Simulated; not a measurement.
# Data sheet: TaSi$_{2}$ (DFT)

TaSi₂:
```yaml
crystal:
  lattice:
    - [4.80744, 0.00000, 0.00000]
    - [-2.40372, 4.16337, 0.00000]
    - [0.00000, 0.00000, 6.59564]
  atoms:
    - { symbol: Ta, position: [0.00000, 0.50000, 0.33333] }
    - { symbol: Ta, position: [0.50000, 0.00000, 0.00000] }
    - { symbol: Ta, position: [0.50000, 0.50000, 0.66667] }
    - { symbol: Si, position: [0.84124, 0.68249, 0.00000] }
    - { symbol: Si, position: [0.15876, 0.84124, 0.66667] }
    - { symbol: Si, position: [0.31751, 0.15876, 0.33333] }
    - { symbol: Si, position: [0.15876, 0.31751, 0.00000] }
    - { symbol: Si, position: [0.84124, 0.15876, 0.66667] }
    - { symbol: Si, position: [0.68249, 0.84124, 0.33333] }
```

Space group P6_422 (No. 181); conventional cell a = b = 4.8074 Å, c = 6.5956 Å, α = β = 90.00°, γ = 120.00°.

Method: PBE in a plane-wave PAW code. The cell and atoms are relaxed at this level. Other levels are named where they apply.

### Cell and energy

```yaml
volume_per_atom: 14.67 Å³
density: 8.95 g/cm³
Formation energy from the elements (no fitted shifts): -0.48 eV/atom
```

### Electronic structure

```yaml
electronic_character: metallic (no gap)
Density of states at the Fermi level: 0.37 states/eV per atom (mean over ±0.08 eV)
```

Measured values beside these (the calculation is for a static lattice, so differences also hold thermal and zero-point effects unless the basis says static lattice):

| quantity | measured | PBE | basis and source |
|---|---|---|---|
| ΔH_f (eV/atom) | -0.48 | -0.48 | room temperature; 298 K; as given in Amanda Wang, Ryan Kingsbury, Matthew McDermott et al., Scientific Reports (2021), doi:10.1038/s41598-021-94550-5 |

The workflow started from a Materials Project entry (that database holds measured and hypothetical structures alike); the Crystallography Open Database files this formula in space group No. 181, but the cells were not matched. Its standing as an ambient phase is unchecked. The PBE relaxation kept the symmetry of its start; its stability against distortions is not shown here. The run is not spin-polarised. The references are the lowest solids computed at this level, not always the standard phases. Scalar-relativistic: spin–orbit coupling is off unless named, which matters more the heavier the elements.

Potentials: the earlier of the program's two PAW sets.
